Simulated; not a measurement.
System: CsCl-type TlBr. Method: r²SCAN+SOC (plane waves, PAW).

Run with plane-wave cutoff 560 eV, 8×8×8 k mesh, Fermi–Dirac smearing 0.01 eV, PAW data made under PBE.

Computed at the level's own relaxed cell.

Q: Estimate the volume per atom, bulk modulus, Γ–Γ gap, band gap and lattice constant a that the calculation returns.

A: 
* **volume per atom**: 31.70 Å³/atom
* **bulk modulus**: 25.0 GPa
* **Γ–Γ gap**: 7.28 eV
* **band gap**: 1.60 eV (indirect)
* **lattice constant a**: 3.987 Å

Measured, for comparison: equilibrium volume per atom 31.62 Å³/atom, lattice constant a 3.984 Å (temperature not stated, no zero-point or thermal correction; as tabulated in Du and Singh (2010), arXiv:1001.5458). Computed (rounded) less measured: equilibrium volume per atom +0.3 %, lattice constant a +0.1 %.

Static lattice: no zero-point or thermal effects.

The result took roughly 5 core-minutes.
